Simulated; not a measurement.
System: chalcopyrite CuGaS2. Method: PBE-D3(BJ) (PAW).

Run with plane-wave cutoff 520 eV, 10×10×10 k mesh, Fermi–Dirac smearing 0.01 eV, no spin polarisation, scalar-relativistic PAW data made under PBE.

Shape and atoms are relaxed at each volume.

The direct gap at Γ against volume; x = 100 ln(V/18.464 Å³). One gap is withheld.

| V (Å³/atom) | x | gap (eV) |
|---|---|---|
| 17.726 | -4.08 | 1.051 |
| 18.095 | -2.02 | 0.942 |
| 18.464 | 0.00 | 0.837 |
| 18.834 | 1.98 | 0.738 |
| 19.203 | 3.92 | ? |

Task: Fit a straight line to the rows shown, give the volume deformation potential and predict the withheld gap.

Result: Means of the 4 rows: x̄ = -1.030, ȳ = 0.8920 eV. Σ(x − x̄)(y − ȳ) = -1.0546 and Σ(x − x̄)² = 20.404, so the slope is -0.0517 eV per unit of x, and dE_g/d ln V = -5.2 eV. At x = 3.92: 0.8920 + (-0.0517) × (3.92 − (-1.030)) = 0.636 eV. The run gives 0.643 eV, 0.007 eV above the line, as the curve bends the same way over all rows.

Measured, for comparison: band gap 2.5 eV (temperature not stated, not corrected to a static lattice, direct or pseudo-direct at Γ; as tabulated in Ghosh et al. (2024), arXiv:2401.16805).

Spin–orbit coupling is not included.

The program is a code for electronic structure.
